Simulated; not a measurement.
**SiH₅ (doublet): one geometry, many settings at distance Si1–H5 along a hydrogen transfer = 1.935 Å**

Aim: run SiH₅ (doublet) at one geometry under a spread of methods and options, and see what each costs and gives.

Program: an electronic-structure code, Gaussian basis. Level of theory: the settings change from run to run. These are calculated values, not measurements.

10 further runs of the same task are left out: 5 that didn't finish, 5 set aside as unsound or not needed.

## Step 1: The system

The geometry derives from fragments relaxed apart (PBE0/def2-TZVP) and kept rigid, so it is no stationary point. A hydrogen atom is moved between rigid fragments.

6 atoms, charge 0, spin multiplicity 2.

Atoms are counted from 1 here; the program's logs count them from 0.

Bond lengths: Si1–H2 1.485 Å, Si1–H3 1.485 Å, Si1–H4 1.485 Å. Angles: H2–Si1–H3 109.5°, H2–Si1–H4 109.5°, H3–Si1–H4 109.5°.

## Step 2: NEVPT2(9,5)/def2-SVP

File in.yaml:

```yaml
crystal:
  periodic: [false, false, false]
  atoms:
    - {symbol: Si, position_ang: [-0.100729, 0.000000, 0.000000]}
    - {symbol: H, position_ang: [-0.595601, 1.399708, 0.000000]}
    - {symbol: H, position_ang: [-0.595600, -0.699854, 1.212183]}
    - {symbol: H, position_ang: [-0.595601, -0.699854, -1.212183]}
    - {symbol: H, position_ang: [1.834271, 0.000000, 0.000000]}
    - {symbol: H, position_ang: [2.759271, 0.000000, 0.000000]}
basis:
  gaussian: {orbitals: def2-SVP}
magnetization: {spin_polarized: false, initial_magnetization: 1}
correlation: {method: sc_nevpt2, electrons: valence, active_space: {window: {electrons: 9, orbitals: 5}}}
scf: {lower_state_search: full}
```

Started as:

```sh
$ dft run in.yaml --threads 1 --pin off --events-out ev --progress --plain --max-ram 2393MiB
```

Output:

```text
Functional definition: HF
  name "HF"
  cite "Fock, Z. Phys. 61, 126 (1930) doi:10.1007/BF01340294"
  parent pbe
  exchange = exact_x
  correlation = 0
429 factors; integrals over basis functions are off by at most 1.2e-3 eV
mean field evaluation 1: about -7934.9281 eV, gradient 9.4e0 eV
mean field evaluation 2: about -7934.9282 eV, gradient 9.4e0 eV
mean field evaluation 4: about -7935.5451 eV, gradient 5.3e-1 eV
mean field evaluation 8: about -7935.5493 eV, gradient 2.1e-2 eV
mean field evaluation 16: about -7900.2004 eV, gradient 3.6e1 eV
mean field evaluation 32: about -7935.5477 eV, gradient 2.8e-1 eV
mean field -7935.54935957 eV, -291.6260600555 hartree, gradient 1.1e-6 eV, S^2 0.750000; 3 other end points of the search recorded, 0 dependent functions left out
reference -7935.54935957 eV, -291.6260600555 hartree; 10, 9 occupied and 33, 34 virtual orbitals, 429 factors
state -7935.54935957 eV, -291.6260600555 hartree
state -7935.54935957 eV, -291.6260600555 hartree; corrected -7938.60270187 eV, -291.7382683155 hartree
Total energy: -7938.60270187 eV, -291.7382683155 hartree
```

It took 0.45 s on 1 thread of Arm Neoverse V1, shared host.

From the report: 4 determinants; active occupations 2.00, 2.00, 2.00, 2.00, 1.00.

## Step 3: MRCISD+Q(relaxed)(3,5)/STO-3G

Changes to in.yaml since step 2:

```diff
@@ -10,5 +10,5 @@
 basis:
-  gaussian: {orbitals: def2-SVP}
+  gaussian: {orbitals: STO-3G, fitting: {mean_field: def2-universal-jkfit}}
 magnetization: {spin_polarized: false, initial_magnetization: 1}
-correlation: {method: sc_nevpt2, electrons: valence, active_space: {window: {electrons: 9, orbitals: 5}}}
-scf: {lower_state_search: full}
+correlation: {method: fic_mrcisd_q_relaxed, electrons: outside_noble_gas, active_space: {window: {electrons: 3, orbitals: 5}}}
+accuracy: high
```

The command is unchanged.

Output (excerpt; [...] marks lines left out):

```text
Functional definition: HF
  name "HF"
  cite "Fock, Z. Phys. 61, 126 (1930) doi:10.1007/BF01340294"
  parent pbe
[...]
218 factors; integrals over basis functions are off by at most 7.5e-3 eV
[...]
mean field -7846.42595000 eV, -288.3508351639 hartree, gradient 5.3e-9 eV, S^2 0.750000; 0 other end points of the search recorded, 0 dependent functions left out
reference -7846.42595000 eV, -288.3508351639 hartree; 10, 9 occupied and 4, 5 virtual orbitals, 218 factors
state -7847.26289030 eV, -288.3815921527 hartree
contracted CI cycle   1: correlation -0.00000000 eV, -0.0000000000 hartree, residual 7.31e0 eV
contracted CI cycle   2: correlation -1.43496060 eV, -0.0527338294 hartree, residual 1.27e0 eV
contracted CI cycle   3: correlation -1.47567882 eV, -0.0542301965 hartree, residual 2.83e-1 eV
contracted CI cycle   4: correlation -1.47813334 eV, -0.0543203983 hartree, residual 9.68e-2 eV
[...]
contracted CI cycle   9: correlation -1.81682864 eV, -0.0667672210 hartree, residual 4.30e-4 eV
contracted CI cycle  10: correlation -1.81682864 eV, -0.0667672212 hartree, residual 1.11e-4 eV
contracted CI cycle  11: correlation -1.81682864 eV, -0.0667672212 hartree, residual 3.04e-5 eV
contracted CI cycle  12: correlation -1.81682864 eV, -0.0667672212 hartree, residual 7.36e-6 eV
contracted CI cycle  13: correlation -1.81682864 eV, -0.0667672212 hartree, residual 1.88e-6 eV
state -7846.90592936 eV, -288.3684740802 hartree; corrected -7848.82488022 eV, -288.4389942236 hartree
state -7846.90592936 eV, -288.3684740802 hartree; corrected -7848.82488022 eV, -288.4389942236 hartree
the orbitals are reached from a further start. From the first start the search ends at -7847.26286650 eV, -288.3815912780 hartree
WARN: the results are in doubt because another end's mean lies 0.357 eV lower, and its corrected mean 0.020 eV higher
Total energy: -7848.82488022 eV, -288.4389942236 hartree
In doubt: another end's mean lies 0.357 eV lower, and its corrected mean 0.020 eV higher
```

Run time: 0.72 s. Hardware: 1 thread of Arm Neoverse V1, shared host.

From the report: 28 determinants; active occupations 1.97, 1.00, 0.03, 0.00, 0.00. Mind the lines of doubt at the end of the log.

## Step 4: CASCI(3,9)/6-31G

Changes to in.yaml since step 3:

```diff
@@ -10,5 +10,4 @@
 basis:
-  gaussian: {orbitals: STO-3G, fitting: {mean_field: def2-universal-jkfit}}
+  gaussian: {orbitals: 6-31G}
 magnetization: {spin_polarized: false, initial_magnetization: 1}
-correlation: {method: fic_mrcisd_q_relaxed, electrons: outside_noble_gas, active_space: {window: {electrons: 3, orbitals: 5}}}
-accuracy: high
+correlation: {active_space: {window: {electrons: 3, orbitals: 9}, fixed_orbitals: true}}
```

The command is unchanged.

Output:

```text
Functional definition: HF
  name "HF"
  cite "Fock, Z. Phys. 61, 126 (1930) doi:10.1007/BF01340294"
  parent pbe
  exchange = exact_x
  correlation = 0
300 factors; integrals over basis functions are off by at most 6.8e-4 eV
mean field evaluation 1: about -7935.8898 eV, gradient 7.4e0 eV
mean field evaluation 2: about -7935.8919 eV, gradient 7.4e0 eV
mean field evaluation 4: about -7936.2930 eV, gradient 3.5e-1 eV
mean field evaluation 8: about -7936.2965 eV, gradient 1.5e-6 eV
mean field -7936.29650078 eV, -291.6535169888 hartree, gradient 1.8e-6 eV, S^2 0.750000; 0 other end points of the search recorded, 0 dependent functions left out
reference -7936.29650078 eV, -291.6535169888 hartree; 10, 9 occupied and 13, 14 virtual orbitals, 300 factors
state -7936.50657927 eV, -291.6612372309 hartree
WARN: the results are in doubt because the space or a class takes a part of the degenerate orbitals at -13.1730 eV
Total energy: -7936.50657927 eV, -291.6612372309 hartree
In doubt: the space or a class takes a part of the degenerate orbitals at -13.1730 eV
```

Wall time 0.12 s (1 thread of Arm Neoverse V1, shared host).

From the report: 182 determinants; active occupations 1.99, 1.00, 0.01, 0.00, 0.00, 0.00, 0.00, 0.00, 0.00. The program marks this result as in doubt; its last lines say why.

## Step 5: CASSCF(3,3)/STO-3G

Changes to in.yaml since step 4:

```diff
@@ -10,4 +10,5 @@
 basis:
-  gaussian: {orbitals: 6-31G}
+  gaussian: {orbitals: STO-3G}
 magnetization: {spin_polarized: false, initial_magnetization: 1}
-correlation: {active_space: {window: {electrons: 3, orbitals: 9}, fixed_orbitals: true}}
+correlation: {active_space: {window: {electrons: 3, orbitals: 3}}}
+output: {forces: true}
```

Launched as before.

Output (excerpt; [...] marks lines left out):

```text
Functional definition: HF
  name "HF"
  cite "Fock, Z. Phys. 61, 126 (1930) doi:10.1007/BF01340294"
  parent pbe
[...]
152 factors; integrals over basis functions are off by at most 3.8e-5 eV
[...]
mean field -7846.41778933 eV, -288.3505352648 hartree, gradient 4.4e-6 eV, S^2 0.750000; 0 other end points of the search recorded, 0 dependent functions left out
reference -7846.41778933 eV, -288.3505352648 hartree; 10, 9 occupied and 4, 5 virtual orbitals, 152 factors
state -7847.25326336 eV, -288.3812383692 hartree
[...]
Total energy: -7847.25326336 eV, -288.3812383692 hartree
Atom 0 at    -0.100729     0.000000     0.000000 Å, force    -1.659472    -0.000000     0.000000 eV/Å
Atom 1 at    -0.595601     1.399708     0.000000 Å, force     0.427288    -1.513092    -0.000000 eV/Å
Atom 2 at    -0.595600    -0.699854     1.212183 Å, force     0.427288     0.756546    -1.310379 eV/Å
Atom 3 at    -0.595601    -0.699854    -1.212183 Å, force     0.427288     0.756546     1.310379 eV/Å
Atom 4 at     1.834271     0.000000     0.000000 Å, force     3.536834     0.000000    -0.000000 eV/Å
Atom 5 at     2.759271     0.000000     0.000000 Å, force    -3.159226    -0.000000     0.000000 eV/Å
Dipole moment:     0.044869    -0.000000    -0.000000 e Å
```

It took 0.12 s on 1 thread of Arm Neoverse V1, shared host.

From the report: 9 determinants; active occupations 1.96, 1.00, 0.04.

## Step 6: HF/cc-pVDZ

Changes to in.yaml since step 5:

```diff
@@ -10,5 +10,5 @@
 basis:
-  gaussian: {orbitals: STO-3G}
-magnetization: {spin_polarized: false, initial_magnetization: 1}
-correlation: {active_space: {window: {electrons: 3, orbitals: 3}}}
-output: {forces: true}
+  gaussian: {orbitals: cc-pVDZ}
+magnetization: {spin_polarized: true, initial_magnetization: 1}
+hamiltonian: {xc: hf}
+output: {orbitals: {seedname: orbitals}}
```

Launched as before.

Output:

```text
Functional definition: HF
  name "HF"
  cite "Fock, Z. Phys. 61, 126 (1930) doi:10.1007/BF01340294"
  parent pbe
  exchange = exact_x
  correlation = 0
397 factors; integrals over basis functions are off by at most 1.2e-3 eV
mean field evaluation 1: about -7937.3792 eV, gradient 7.6e0 eV
mean field evaluation 2: about -7937.3961 eV, gradient 7.6e0 eV
mean field evaluation 4: about -7938.1759 eV, gradient 8.7e-1 eV
mean field evaluation 8: about -7938.1942 eV, gradient 1.9e-3 eV
mean field -7938.19418103 eV, -291.7232554514 hartree, gradient 1.2e-5 eV, S^2 0.780987; 0 other end points of the search recorded, 0 dependent functions left out
reference -7938.19418103 eV, -291.7232554514 hartree; 10, 9 occupied and 33, 34 virtual orbitals, 397 factors
Total energy: -7938.19418103 eV, -291.7232554514 hartree
```

Run time: 0.21 s. Hardware: 1 thread of Arm Neoverse V1, shared host.

From the report: ⟨S²⟩ of the determinant 0.781 (pure doublet: 0.75).

## Step 7: NEVPT4(SD)(1,2)/def2-mTZVP

Changes to in.yaml since step 6:

```diff
@@ -10,5 +10,4 @@
 basis:
-  gaussian: {orbitals: cc-pVDZ}
-magnetization: {spin_polarized: true, initial_magnetization: 1}
-hamiltonian: {xc: hf}
-output: {orbitals: {seedname: orbitals}}
+  gaussian: {orbitals: def2-mTZVP}
+magnetization: {spin_polarized: false, initial_magnetization: 1}
+correlation: {method: fic_nevpt4_sd, electrons: valence, active_space: {window: {electrons: 1, orbitals: 2}}}
```

Same command.

Output:

```text
Functional definition: HF
  name "HF"
  cite "Fock, Z. Phys. 61, 126 (1930) doi:10.1007/BF01340294"
  parent pbe
  exchange = exact_x
  correlation = 0
366 factors; integrals over basis functions are off by at most 8.0e-4 eV
mean field evaluation 1: about -7937.2338 eV, gradient 9.5e0 eV
mean field evaluation 2: about -7937.2333 eV, gradient 9.5e0 eV
mean field evaluation 4: about -7937.9209 eV, gradient 4.4e-1 eV
mean field evaluation 8: about -7937.9243 eV, gradient 1.9e-3 eV
mean field -7937.92427238 eV, -291.7133364918 hartree, gradient 3.8e-6 eV, S^2 0.750000; 0 other end points of the search recorded, 0 dependent functions left out
reference -7937.92427238 eV, -291.7133364918 hartree; 10, 9 occupied and 27, 28 virtual orbitals, 366 factors
state -7937.92427238 eV, -291.7133364918 hartree
state -7937.92427238 eV, -291.7133364918 hartree; corrected -7941.34235801 eV, -291.8389488218 hartree
WARN: 1 active orbitals are nearly empty or full. The corrections depend on them more than the energy does, and are more stable in an active space without them
Total energy: -7941.34235801 eV, -291.8389488218 hartree
```

Run time: 0.51 s. Hardware: 1 thread of Arm Neoverse V1, shared host.

From the report: 2 determinants; active occupations 1.00, 0.00. 

## Step 8: CCSDT on UHF/6-31G

Changes to in.yaml since step 7:

```diff
@@ -10,4 +10,5 @@
 basis:
-  gaussian: {orbitals: def2-mTZVP}
-magnetization: {spin_polarized: false, initial_magnetization: 1}
-correlation: {method: fic_nevpt4_sd, electrons: valence, active_space: {window: {electrons: 1, orbitals: 2}}}
+  gaussian: {orbitals: 6-31G}
+magnetization: {spin_polarized: true, initial_magnetization: 1}
+correlation: {method: ccsdt, electrons: outside_noble_gas}
+accuracy: high
```

Launched as before.

Output (excerpt; [...] marks lines left out):

```text
Functional definition: HF
  name "HF"
  cite "Fock, Z. Phys. 61, 126 (1930) doi:10.1007/BF01340294"
  parent pbe
[...]
531 factors; integrals over basis functions are off by at most 4.4e-9 eV
[...]
mean field -7936.46879829 eV, -291.6598488054 hartree, gradient 3.1e-8 eV, S^2 0.784820; 0 other end points of the search recorded, 0 dependent functions left out
5 core orbitals not correlated: weight in the atoms' cores, before any rotation towards them, 1.000 or more for the frozen orbitals, at most 0.000 for the correlated occupied ones
reference -7936.46879829 eV, -291.6598488054 hartree; 5, 4 occupied and 13, 14 virtual orbitals, 531 factors
second order -1.82606386 eV of doubles, -0.00000000 eV of singles
cycle   1  -2.31882758 eV  change   -4.9e-1 eV  update   6.2e-2
[...]
cycle  22  -2.65406758 eV  change   9.6e-10 eV  update  4.2e-10
Total energy: -7939.12286587 eV, -291.7573839899 hartree
```

It took 1.8 s on 1 thread of Arm Neoverse V1, shared host.

From the report: ⟨S²⟩ of the determinant 0.785 (pure doublet: 0.75); correlation -2.6541 eV; T1 0.014; largest double amplitude 0.05.

## Step 9: CCSDT(Q)/B/6-31G

Changes to in.yaml since step 8:

```diff
@@ -12,3 +12,3 @@
 magnetization: {spin_polarized: true, initial_magnetization: 1}
-correlation: {method: ccsdt, electrons: outside_noble_gas}
-accuracy: high
+hamiltonian: {xc: {name: r2SCAN}, pseudopotentials: {relativity: scalar}}
+correlation: {method: ccsdt_q_b, electrons: valence}
```

The command is unchanged.

Output (excerpt; [...] marks lines left out):

```text
Functional definition: r2SCAN
  name "r2SCAN"
  cite "Furness, Kaplan, Ning, Perdew & Sun, J. Phys. Chem. Lett. 11, 8208 (2020) doi:10.1021/acs.jpclett.0c02405"
  cite "Furness, Kaplan, Ning, Perdew & Sun, J. Phys. Chem. Lett. 11, 9248 (2020) doi:10.1021/acs.jpclett.0c03077"
  parent r2scan
[...]
509 factors; integrals over basis functions are off by at most 9.4e-8 eV
[...]
mean field -7968.80847069 eV, -292.8483098455 hartree, gradient 3.3e-7 eV, S^2 0.760722; 0 other end points of the search recorded, 0 dependent functions left out
5 core orbitals not correlated: weight in the atoms' cores, before any rotation towards them, 1.000 or more for the frozen orbitals, at most 0.000 for the correlated occupied ones
reference -7951.10454728 eV, -292.1977026604 hartree; 5, 4 occupied and 13, 14 virtual orbitals, 509 factors
second order -1.93169404 eV of doubles, -0.11742918 eV of singles
cycle   1  -2.52599685 eV  change   -4.8e-1 eV  update   5.8e-2
[...]
cycle  12  -2.81425710 eV  change   -6.0e-7 eV  update   7.9e-7
perturbative correction -0.00107059 eV, -0.0000393434 hartree
Total energy: -7953.91987497 eV, -292.3011640447 hartree
Relativity: scalar
```

Run time: 4.3 s. Hardware: 1 thread of Arm Neoverse V1, shared host.

From the report: ⟨S²⟩ of the determinant 0.761 (pure doublet: 0.75); correlation -2.8153 eV; T1 0.015; largest double amplitude 0.05. The orbitals are Kohn-Sham ones, so correlation energy and T1 don't compare with those on Hartree-Fock orbitals.

## Step 10: The runs in one table

Where basis and cores are those of an earlier FCI/6-31G run (-7939.1242 eV), and the state is the same kind, the miss against it is given. † marks a result that the program doubts.

| level | correlated | functions | energy (eV) | from FCI (meV) | time |
| --- | --- | --- | --- | --- | --- |
| NEVPT2(9,5)/def2-SVP | valence | 43 | -7938.6027 |  | 0.45 s |
| MRCISD+Q(relaxed)(3,5)/STO-3G † | outside noble gas | 14 | -7848.8249 |  | 0.72 s |
| CASCI(3,9)/6-31G † |  | 23 | -7936.5066 | 2617.6 | 0.12 s |
| CASSCF(3,3)/STO-3G |  | 14 | -7847.2533 |  | 0.12 s |
| HF/cc-pVDZ |  | 43 | -7938.1942 |  | 0.21 s |
| NEVPT4(SD)(1,2)/def2-mTZVP † | valence | 37 | -7941.3424 |  | 0.51 s |
| CCSDT on UHF/6-31G | outside noble gas | 23 | -7939.1229 | 1.3 | 1.8 s |
| CCSDT(Q)/B/6-31G (on r2SCAN orbitals, relativity set) | valence | 23 | -7953.9199 |  | 4.3 s |

## Step 11: Results

| quantity | value |
| --- | --- |
| runs | 8 |
| quickest | CASCI(3,9)/6-31G †, 0.12 s |
| slowest | CCSDT(Q)/B/6-31G (on r2SCAN orbitals, relativity set), 4.3 s |

What this shows: Total energies in different bases, with other cores or another treatment of relativity can't be set against each other. CCSDT(Q)/B/6-31G (on r2SCAN orbitals, relativity set) took 36 times as long as CASCI(3,9)/6-31G †; the jobs differ in more than the method. Hartree-Fock, CASSCF and CASCI lack dynamic correlation by design.
